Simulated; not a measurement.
# NH3+ (doublet): one geometry, many settings at distance N1–H2 = 2.227 Å, part 2 of 2

Gaussian basis; the settings change from run to run.

### Step 5. BCCD on UHF/aug-cc-pVDZ

The input, in.yaml:

```yaml
crystal:
  periodic: [false, false, false]
  atoms:
    - {symbol: N, position_ang: [-0.071186, -0.000956, 0.000005]}
    - {symbol: H, position_ang: [2.155613, 0.028955, -0.000147]}
    - {symbol: H, position_ang: [-0.595108, 0.878990, -0.002757]}
    - {symbol: H, position_ang: [-0.571284, -0.894657, 0.002837]}
basis:
  gaussian: {orbitals: aug-cc-pVDZ}
total_charge: 1
magnetization: {spin_polarized: true, initial_magnetization: 1}
correlation: {method: bccd, electrons: outside_noble_gas}
accuracy: high
```

Run with:

```bash
> dft run in.yaml --threads 1 --pin off --events-out ev --progress --plain --max-ram 2393MiB
```

Log:

```text
Functional definition: HF
  name "HF"
  cite "Fock, Z. Phys. 61, 126 (1930) doi:10.1007/BF01340294"
  parent pbe
  exchange = exact_x
  correlation = 0
969 factors; integrals over basis functions are off by at most 3.5e-9 eV
mean field evaluation 1: about -1510.1979 eV, gradient 3.1e1 eV
mean field evaluation 2: about -1510.1975 eV, gradient 3.1e1 eV
mean field evaluation 4: about -1515.0920 eV, gradient 2.1e0 eV
mean field evaluation 8: about -1515.0034 eV, gradient 3.4e-1 eV
mean field evaluation 16: about -1516.3932 eV, gradient 8.4e-7 eV
mean field evaluation 32: about -1510.1968 eV, gradient 3.1e1 eV
mean field evaluation 64: about -1515.3641 eV, gradient 7.2e-2 eV
mean field evaluation 96: about -1514.4678 eV, gradient 2.7e-2 eV
mean field evaluation 128: about -1516.3871 eV, gradient 3.9e-1 eV
mean field evaluation 160: about -1515.3618 eV, gradient 2.9e-1 eV
mean field evaluation 192: about -1511.9959 eV, gradient 3.7e-2 eV
mean field evaluation 224: about -1514.4666 eV, gradient 3.2e-1 eV
mean field evaluation 256: about -1515.0117 eV, gradient 9.8e-1 eV
mean field -1516.39323758 eV, -55.7264236329 hartree, gradient 1.1e-8 eV, S^2 1.567590; 7 other end points of the search recorded, 0 dependent functions left out
determinant -1516.39323758 eV, -55.7264236329 hartree, with singles and doubles -1520.31188535 eV, -55.8704312821 hartree
determinant -1515.36429536 eV, -55.6886107037 hartree, with singles and doubles -1520.11891484 eV, -55.8633397468 hartree
determinant -1514.46784671 eV, -55.6556668234 hartree, with singles and doubles -1518.51538551 eV, -55.8044111308 hartree
determinant -1513.77617273 eV, -55.6302482735 hartree, with singles and doubles -1517.97397864 eV, -55.7845147951 hartree
determinant -1516.39323758 eV, -55.7264236329 hartree, with singles and doubles -1520.47162147 eV, -55.8763014764 hartree
determinant -1515.36429536 eV, -55.6886107037 hartree, with singles and doubles -1520.33264594 eV, -55.8711942199 hartree
1 core orbitals not correlated: weight in the atoms' cores, before any rotation towards them, 1.000 or more for the frozen orbitals, at most 0.000 for the correlated occupied ones
reference -1516.39323758 eV, -55.7264236329 hartree; 4, 3 occupied and 45, 46 virtual orbitals, 969 factors
second order -3.14655957 eV of doubles, -0.00000000 eV of singles
cycle   1  -4.17909445 eV  change   -1.0e-1 eV  update   7.6e-2
cycle   2  -4.13765581 eV  change    4.1e-2 eV  update   2.3e-2
cycle   3  -4.09521680 eV  change    4.2e-2 eV  update   1.5e-2
cycle   4  -4.07965258 eV  change    1.6e-2 eV  update   9.4e-3
cycle   5  -4.07270332 eV  change    6.9e-3 eV  update   6.5e-3
cycle   6  -4.07029907 eV  change    2.4e-3 eV  update   2.7e-3
cycle   7  -4.06994524 eV  change    3.5e-4 eV  update   1.4e-3
cycle   8  -4.07042631 eV  change   -4.8e-4 eV  update   9.9e-4
cycle   9  -4.07248723 eV  change   -2.1e-3 eV  update   6.3e-4
cycle  10  -4.07231513 eV  change    1.7e-4 eV  update   3.7e-4
cycle  11  -4.07221858 eV  change    9.7e-5 eV  update   2.7e-4
cycle  12  -4.07312903 eV  change   -9.1e-4 eV  update   2.0e-4
cycle  13  -4.07349478 eV  change   -3.7e-4 eV  update   1.0e-4
cycle  14  -4.07338179 eV  change    1.1e-4 eV  update   4.3e-5
cycle  15  -4.07341071 eV  change   -2.9e-5 eV  update   1.1e-5
cycle  16  -4.07341686 eV  change   -6.2e-6 eV  update   4.7e-6
cycle  17  -4.07341841 eV  change   -1.6e-6 eV  update   1.6e-6
cycle  18  -4.07342108 eV  change   -2.7e-6 eV  update   4.9e-7
cycle  19  -4.07342115 eV  change   -6.8e-8 eV  update   1.8e-7
cycle  20  -4.07342103 eV  change    1.2e-7 eV  update   6.8e-8
cycle  21  -4.07342090 eV  change    1.3e-7 eV  update   6.8e-8
cycle  22  -4.07342074 eV  change    1.6e-7 eV  update   2.8e-8
cycle  23  -4.07342072 eV  change    2.4e-8 eV  update   8.8e-9
cycle  24  -4.07342071 eV  change   8.0e-10 eV  update   4.9e-9
cycle  25  -4.07342072 eV  change   -1.3e-9 eV  update   2.1e-9
cycle  26  -4.07342071 eV  change    1.7e-9 eV  update   1.0e-9
cycle  27  -4.07342071 eV  change    1.6e-9 eV  update  5.5e-10
cycle  28  -4.07342071 eV  change   1.1e-10 eV  update  2.4e-10
cycle  29  -4.07342071 eV  change  -1.9e-10 eV  update  1.1e-10
Total energy: -1520.46665829 eV, -55.8761190830 hartree
```

It took 7 s on 1 thread of Arm Neoverse V1, shared host; peak memory 0.27 GiB.

From the report: ⟨S²⟩ of the determinant 1.568 (pure doublet: 0.75); correlation -4.0734 eV; largest double amplitude 0.20. The determinant is far from a pure spin state, so its energy mixes those of several spin states (harmless only where they are near-degenerate, as at dissociation).

### Step 6. CCSDT(Q) on UHF/cc-pVDZ

in.yaml, as its differences from that of step 5:

```diff
@@ -8,6 +8,7 @@
 basis:
-  gaussian: {orbitals: aug-cc-pVDZ}
+  gaussian: {orbitals: cc-pVDZ}
 total_charge: 1
 magnetization: {spin_polarized: true, initial_magnetization: 1}
-correlation: {method: bccd, electrons: outside_noble_gas}
-accuracy: high
+hamiltonian: {pseudopotentials: {relativity: scalar}}
+correlation: {method: ccsdt_q, electrons: all}
+output: {forces: true}
```

Same command.

Log:

```text
Functional definition: HF
  name "HF"
  cite "Fock, Z. Phys. 61, 126 (1930) doi:10.1007/BF01340294"
  parent pbe
  exchange = exact_x
  correlation = 0
506 factors; integrals over basis functions are off by at most 2.2e-7 eV
mean field evaluation 1: about -1511.4433 eV, gradient 2.8e1 eV
mean field evaluation 2: about -1511.4426 eV, gradient 2.8e1 eV
mean field evaluation 4: about -1515.7240 eV, gradient 2.1e0 eV
mean field evaluation 8: about -1515.6268 eV, gradient 1.4e0 eV
mean field evaluation 16: about -1517.0413 eV, gradient 2.0e-6 eV
mean field evaluation 32: about -1515.9422 eV, gradient 2.1e0 eV
mean field evaluation 64: about -1515.7753 eV, gradient 7.0e-1 eV
mean field evaluation 96: about -1516.0043 eV, gradient 1.0e-1 eV
mean field evaluation 128: about -1514.4540 eV, gradient 2.6e-2 eV
mean field evaluation 160: about -1517.0416 eV, gradient 3.1e-2 eV
mean field evaluation 192: about -1516.0043 eV, gradient 6.0e-2 eV
mean field evaluation 224: about -1512.5476 eV, gradient 7.8e-3 eV
mean field evaluation 256: about -1515.0474 eV, gradient 6.5e0 eV
mean field -1517.04130945 eV, -55.7502398348 hartree, gradient 6.3e-6 eV, S^2 1.571461; 7 other end points of the search recorded, 0 dependent functions left out
determinant -1517.04130945 eV, -55.7502398348 hartree, with singles and doubles -1520.87191260 eV, -55.8910119041 hartree
determinant -1516.00440435 eV, -55.7121342751 hartree, with singles and doubles -1520.64068363 eV, -55.8825143960 hartree
determinant -1515.11969990 eV, -55.6796219862 hartree, with singles and doubles -1519.12694899 eV, -55.8268856743 hartree
determinant -1514.45382204 eV, -55.6551514265 hartree, with singles and doubles -1518.56529047 eV, -55.8062451043 hartree
determinant -1517.04130945 eV, -55.7502398348 hartree, with singles and doubles -1520.99602073 eV, -55.8955727937 hartree
determinant -1516.00440435 eV, -55.7121342751 hartree, with singles and doubles -1520.84855117 eV, -55.8901533875 hartree
determinant -1515.62167648 eV, -55.6980692853 hartree, with singles and doubles -1520.91968535 eV, -55.8927675202 hartree
reference -1517.04130945 eV, -55.7502398348 hartree; 5, 4 occupied and 24, 25 virtual orbitals, 506 factors
second order -3.08252403 eV of doubles, -0.00000000 eV of singles
cycle   1  -3.47487029 eV  change   -3.9e-1 eV  update   6.2e-2
cycle   2  -3.76141989 eV  change   -2.9e-1 eV  update   3.7e-2
cycle   3  -3.83263695 eV  change   -7.1e-2 eV  update   3.1e-2
cycle   4  -3.87834259 eV  change   -4.6e-2 eV  update   2.4e-2
cycle   5  -3.93449370 eV  change   -5.6e-2 eV  update   1.5e-2
cycle   6  -3.98239711 eV  change   -4.8e-2 eV  update   1.2e-2
cycle   7  -4.05838542 eV  change   -7.6e-2 eV  update   9.8e-3
cycle   8  -4.08126492 eV  change   -2.3e-2 eV  update   7.0e-3
cycle   9  -4.10333196 eV  change   -2.2e-2 eV  update   5.9e-3
cycle  10  -4.12125533 eV  change   -1.8e-2 eV  update   5.0e-3
cycle  11  -4.14400215 eV  change   -2.3e-2 eV  update   3.5e-3
cycle  12  -4.14407607 eV  change   -7.4e-5 eV  update   1.4e-3
cycle  13  -4.14497902 eV  change   -9.0e-4 eV  update   6.5e-4
cycle  14  -4.14432096 eV  change    6.6e-4 eV  update   2.9e-4
cycle  15  -4.14417497 eV  change    1.5e-4 eV  update   1.2e-4
cycle  16  -4.14400548 eV  change    1.7e-4 eV  update   5.1e-5
cycle  17  -4.14393901 eV  change    6.6e-5 eV  update   2.2e-5
cycle  18  -4.14390414 eV  change    3.5e-5 eV  update   1.1e-5
cycle  19  -4.14389208 eV  change    1.2e-5 eV  update   5.7e-6
cycle  20  -4.14388274 eV  change    9.3e-6 eV  update   4.0e-6
cycle  21  -4.14387187 eV  change    1.1e-5 eV  update   2.7e-6
cycle  22  -4.14386075 eV  change    1.1e-5 eV  update   2.0e-6
cycle  23  -4.14385350 eV  change    7.3e-6 eV  update   1.5e-6
cycle  24  -4.14384970 eV  change    3.8e-6 eV  update   1.2e-6
cycle  25  -4.14384658 eV  change    3.1e-6 eV  update   1.0e-6
cycle  26  -4.14384325 eV  change    3.3e-6 eV  update   6.8e-7
cycle  27  -4.14384173 eV  change    1.5e-6 eV  update   3.4e-7
cycle  28  -4.14384166 eV  change    7.1e-8 eV  update   1.7e-7
perturbative correction -0.01384640 eV, -0.0005088459 hartree
the calculation of the forces begins
Total energy: -1521.19899751 eV, -55.9030320529 hartree
Relativity: scalar
Atom 0 at    -0.071186    -0.000956     0.000005 Å, force     2.194654     0.029479    -0.000150 eV/Å
Atom 1 at     2.155613     0.028955    -0.000147 Å, force    -2.477556    -0.033279     0.000169 eV/Å
Atom 2 at    -0.595108     0.878990    -0.002757 Å, force     0.130325     0.830224    -0.002622 eV/Å
Atom 3 at    -0.571284    -0.894657     0.002837 Å, force     0.152577    -0.826424     0.002603 eV/Å
Dipole moment:     0.236128     0.003172    -0.000016 e Å
```

Wall time 51 s (1 thread of Arm Neoverse V1, shared host); peak memory 0.64 GiB.

From the report: ⟨S²⟩ of the determinant 1.571 (pure doublet: 0.75); correlation -4.1577 eV; T1 0.097; largest double amplitude 0.31. The determinant is far from a pure spin state, so its energy mixes those of several spin states (harmless only where they are near-degenerate, as at dissociation).

### Step 7. The runs in one table

Where basis and cores are those of an earlier FCI/6-31G run (-1518.2242 eV), and the state is the same kind, the miss against it is given. † marks a result that the program doubts.

```csv
level,correlated,functions,energy (eV),from FCI (meV),time
"MRCISD+Q(5,5)/6-31G (excited root 1 of an average, beside a point charge, relativity set) †",outside noble gas,15,-1514.1175,,0.66 s
BCCD(T) on ROHF/6-31G,outside noble gas,15,-1518.1876,36.6,0.57 s
CCSDT(Q)/B on UHF/6-31G,outside noble gas,15,-1518.2257,-1.5,3 s
BCCD on UHF/aug-cc-pVDZ,outside noble gas,50,-1520.4667,,7 s
CCSDT(Q) on UHF/cc-pVDZ (relativity set),all,29,-1521.1990,,51 s
```

### Step 8. Results

This closing draws on all 2 parts.

| quantity | value |
| --- | --- |
| runs | 5 |
| quickest | BCCD(T) on ROHF/6-31G, 0.57 s |
| slowest | CCSDT(Q) on UHF/cc-pVDZ (relativity set), 51 s |

**Reading.** Total energies in different bases, with other cores or another treatment of relativity can't be set against each other. CCSDT(Q) on UHF/cc-pVDZ (relativity set) took 89 times as long as BCCD(T) on ROHF/6-31G; the jobs differ in more than the method. Among the correlated runs with a miss given, it spans -1 to +37 meV.
